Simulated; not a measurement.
# Computed properties of Zr

Zr:
```
CELL_PARAMETERS angstrom
      3.23164     0.00000     0.00000
     -1.61582     2.79868     0.00000
      0.00000     0.00000     5.17102
ATOMIC_POSITIONS crystal
  Zr 0.33333 0.66667 0.75000
  Zr 0.66667 0.33333 0.25000
```

Space group P6_3/mmc (No. 194), hcp (Mg type); conventional cell a = b = 3.2316 Å, c = 5.1710 Å, α = β = 90.00°, γ = 120.00°.

Method: PBE in a plane-wave PAW code. Geometry: relaxed at this level of theory. Other levels are named where they apply.

Cell and energy:

* **Volume per atom**: 23.38 Å³
* **Density**: 6.48 g/cm³

Electronic structure:

- Electronic character: metallic (no gap)
- Density of states at the Fermi level: 0.89 states/eV per atom (mean over ±0.08 eV)

Mechanics:

Bulk modulus (Birch–Murnaghan fit): 93.0 GPa
Pressure derivative B′: 3.2
Elastic constants (relaxed ions, GPa): C11 = 135, C12 = 72.6, C13 = 66.0, C33 = 164, C44 = 25.4
Mechanical stability: stable (all eigenvalues of C positive)
Hill bulk and shear moduli: 93.5 and 31.0 GPa
Young's modulus: 83.8 GPa
Poisson's ratio: 0.35
Debye temperature from the elastic constants: 256 K

Measured values beside these (the calculation is for a static lattice, so differences also hold thermal and zero-point effects unless the basis says static lattice):

| quantity | measured | PBE | basis and source |
|---|---|---|---|
| V (Å³/atom) | 23.18 | 23.38 | static lattice; 0 K; as given in K. Lejaeghere, V. Van Speybroeck, G. Van Oost et al., Critical reviews in solid state and materials sciences (2013), arXiv:1204.2733 |
| B₀ (GPa) | 95.9 | 93.0 | static lattice; 0 K; zero-point energy and finite temperature contributions removed; sources disagree; as given in Vázquez-Parga, Fernández-Martínez, Viñes, J. Chem. Theory Comput. (2023), doi:10.1021/acs.jctc.3c00612 |
| C11 (GPa) | 155 | 135 | 0 K or low temperature; 4 K; as given in Emmanuel Clouet, Physical Review B (2012), arXiv:1210.1082 |
| C12 (GPa) | 67.2 | 72.6 | 0 K or low temperature; 4 K; as given in Emmanuel Clouet, Physical Review B (2012), arXiv:1210.1082 |
| C13 (GPa) | 64.6 | 66.0 | 0 K or low temperature; 4 K; as given in Emmanuel Clouet, Physical Review B (2012), arXiv:1210.1082 |
| C33 (GPa) | 172 | 164 | 0 K or low temperature; 4 K; as given in Emmanuel Clouet, Physical Review B (2012), arXiv:1210.1082 |
| C44 (GPa) | 36.3 | 25.4 | 0 K or low temperature; 4 K; as given in Emmanuel Clouet, Physical Review B (2012), arXiv:1210.1082 |

The PBE relaxation kept the symmetry of its start. The run is not spin-polarised. As this level gives no gap, shear constants depend on the k-mesh and smearing (Fermi–Dirac, 0.1 eV here). Axis ratios of metals converge slowly with the k-mesh, so a and c are less sure than the volume. Scalar-relativistic: spin–orbit coupling is off unless named, which matters more the heavier the elements.

Potentials: the later of the program's two PAW sets.
